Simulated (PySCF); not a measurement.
# CAM-B3LYP/6-31G(d) (spherical functions) run of [NO2]+ (SMILES O=[N+]=O)

Aim: the vertical ionisation energy of [NO2]+ at CAM-B3LYP/6-31G* (spherical functions), from 2 runs. Input form: a Python script.

The calculation is run with PySCF 2.14.0.

## (1) The molecule

[NO2]+ has 3 atoms, charge +1, and is taken as a singlet. SMILES: `O=[N+]=O`. The shape is that of a PBE0-D4/def2-TZVP optimisation.

Bond lengths: O1–N2 1.110 Å, N2–O3 1.110 Å. Angles: O1–N2–O3 180.0°.

## (2) The energy at CAM-B3LYP/6-31G(d) (spherical functions)

Input file job.py:

```python
# nitryl ion
from pyscf import gto, dft

molecule = gto.Mole()
molecule.atom = '''
O     -1.082775     1.751814    -0.396049
N     -0.000019    -0.000019     0.000000
O      1.082794    -1.751795     0.396049
'''
molecule.unit = 'bohr'
molecule.verbose = 4
molecule.basis = '6-31g*'
molecule.max_memory = 1860
molecule.spin = 0
molecule.charge = 1
molecule.build()

mf = dft.RKS(molecule)
mf.xc = 'cam-b3lyp'
mf.conv_tol = 1e-10
mf.grids.level = 7
mf.kernel()
if not mf.converged:
    mf = mf.newton().run(mf.mo_coeff, mf.mo_occ)

etot = mf.e_tot
print('Final energy', etot)
```

Started as:

```bash
$ OMP_NUM_THREADS=1 python job.py
```

The log of the run:

```text
PySCF version 2.14.0

[INPUT] num. atoms = 3
[INPUT] num. electrons = 22
[INPUT] charge = 1
[INPUT] spin (= nelec alpha-beta = 2S) = 0
[INPUT] symmetry False subgroup None
[INPUT] Mole.unit = bohr
[INPUT] Symbol           X                Y                Z      unit          X                Y                Z       unit  Magmom
[INPUT]  1 O     -0.572979854554   0.927020046571  -0.209580105208 AA   -1.082775000000   1.751814000000  -0.396049000000 Bohr   0.0
[INPUT]  2 N     -0.000010054367  -0.000010054367   0.000000000000 AA   -0.000019000000  -0.000019000000   0.000000000000 Bohr   0.0
[INPUT]  3 O      0.572989908921  -0.927009992204   0.209580105208 AA    1.082794000000  -1.751795000000   0.396049000000 Bohr   0.0

nuclear repulsion = 68.664163750148
number of shells = 18
number of NR pGTOs = 81
number of NR cGTOs = 42
basis = 6-31g*
ecp = {}

******** <class 'pyscf.dft.rks.RKS'> ********
method = RKS
initial guess = minao
damping factor = 0
level_shift factor = 0
DIIS = <class 'pyscf.scf.diis.CDIIS'>
diis_start_cycle = 1
diis_space = 8
diis_damp = 0
SCF conv_tol = 1e-10
SCF conv_tol_grad = None
SCF max_cycles = 50
direct_scf = True
direct_scf_tol = 1e-13
XC library pyscf.dft.libxc version 7.0.0
    S. Lehtola, C. Steigemann, M. J.T. Oliveira, and M. A.L. Marques.,  SoftwareX 7, 1–5 (2018)
XC functionals = cam-b3lyp
    T. Yanai, D. P. Tew, and N. C. Handy.,  Chem. Phys. Lett. 393, 51 (2004)
radial grids:
    Treutler-Ahlrichs [JCP 102, 346 (1995); DOI:10.1063/1.469408] (M4) radial grids

becke partition: Becke, JCP 88, 2547 (1988); DOI:10.1063/1.454033
pruning grids: <function nwchem_prune>
grids dens level: 7
symmetrized grids: False
atomic radii adjust function: <function treutler_atomic_radii_adjust>
small_rho_cutoff = 0
Set gradient conv threshold to 1e-05
Initial guess from minao.
tot grids = 258344
init E= -205.961856869794
  HOMO = -0.445813731893378  LUMO = -0.0263719338409272  gap/eV = 11.41359
cycle= 1 E= -204.383268130617  delta_E= 1.58  |g|= 1.13  |ddm|=  2.5
  HOMO = -0.845382740362599  LUMO = -0.476501513207129  gap/eV = 10.03777
cycle= 2 E= -204.144087906848  delta_E= 0.239  |g|= 1.72  |ddm|= 1.45
  HOMO = -0.863022686013031  LUMO = -0.388737762836871  gap/eV = 12.90595
cycle= 3 E= -204.632913287418  delta_E= -0.489  |g|= 0.0885  |ddm|= 0.856
  HOMO = -0.827070689109993  LUMO = -0.35026930438863  gap/eV = 12.97443
cycle= 4 E= -204.634373757689  delta_E= -0.00146  |g|= 0.021  |ddm|= 0.0706
  HOMO = -0.830868629545106  LUMO = -0.352208601845689  gap/eV = 13.02500
cycle= 5 E= -204.634445304585  delta_E= -7.15e-05  |g|= 0.0022  |ddm|= 0.0158
  HOMO = -0.830683166589599  LUMO = -0.351876728608516  gap/eV = 13.02899
cycle= 6 E= -204.634446249844  delta_E= -9.45e-07  |g|= 0.000565  |ddm|= 0.00208
  HOMO = -0.830717494654348  LUMO = -0.351921990464639  gap/eV = 13.02869
cycle= 7 E= -204.634446212272  delta_E= 3.76e-08  |g|= 0.00076  |ddm|= 0.000779
  HOMO = -0.830722826606587  LUMO = -0.351928597121822  gap/eV = 13.02865
cycle= 8 E= -204.634446317857  delta_E= -1.06e-07  |g|= 1.59e-05  |ddm|= 0.000428
  HOMO = -0.83072246904526  LUMO = -0.351926566605459  gap/eV = 13.02870
cycle= 9 E= -204.634446317915  delta_E= -5.83e-11  |g|= 4.01e-07  |ddm|= 3.49e-05
  HOMO = -0.830722372769943  LUMO = -0.351926365176762  gap/eV = 13.02870
Extra cycle  E= -204.634446317917  delta_E= -1.14e-12  |g|= 1.28e-07  |ddm|= 1.69e-06
converged SCF energy = -204.634446317917
Final energy -204.63444631791654
```

It took 8.1 s on 1 thread of Arm Neoverse V1, shared host; peak memory 0.26 GiB.

## (3) Doublet [NO2]2+

Input file run.py:

```python
from pyscf import gto, dft

mol = gto.Mole()
mol.atom = [
    ('O', (-0.572980, 0.927020, -0.209580)),
    ('N', (-0.000010, -0.000010, -0.000000)),
    ('O', (0.572990, -0.927010, 0.209580)),
]
mol.max_memory = 1860
mol.basis = '6-31g*'
mol.spin = 1
mol.verbose = 3
mol.charge = 2
mol.build()

mf = dft.UKS(mol)
mf.xc = 'cam-b3lyp'
mf.conv_tol = 1e-10
mf.grids.level = 7
mf.kernel()
if not mf.converged:
    mf = mf.newton().run(mf.mo_coeff, mf.mo_occ)

e_final = mf.e_tot
print('E = %.10f Eh' % e_final)
```

Started as:

```bash
$ OMP_NUM_THREADS=1 python run.py
```

The log of the run:

```text
WARN: HOMO -0.445813725857389 >= LUMO -0.445813725857388

converged SCF energy = -203.724645649744  <S^2> = 0.79218189  2S+1 = 2.0417462
E = -203.7246456497 Eh
```

Run time: 18 s. Hardware: 1 thread of Arm Neoverse V1, shared host; peak memory 0.28 GiB.

## (4) Summary of results

At CAM-B3LYP/6-31G* (spherical functions):

| quantity | value |
| --- | --- |
| singlet [NO2]+: total energy | -204.63445 Eh |
| singlet [NO2]+: HOMO energy | -22.61 eV |
| singlet [NO2]+: LUMO energy | -9.58 eV |
| singlet [NO2]+: HOMO–LUMO gap | 13.03 eV |
| doublet [NO2]2+: total energy | -203.72465 Eh |
| doublet [NO2]2+: HOMO energy (highest over α and β) | -33.44 eV |
| doublet [NO2]2+: LUMO energy (lowest over α and β) | -26.87 eV |
| doublet [NO2]2+: ⟨S²⟩ | 0.792 |
| vertical ionisation energy (to the doublet dication) | 24.757 eV |

What this shows: Removing an electron at fixed nuclei costs 24.76 eV (2389 kJ/mol). −ε(HOMO) before ionisation, 22.61 eV, is 2.15 eV below this ionisation energy.
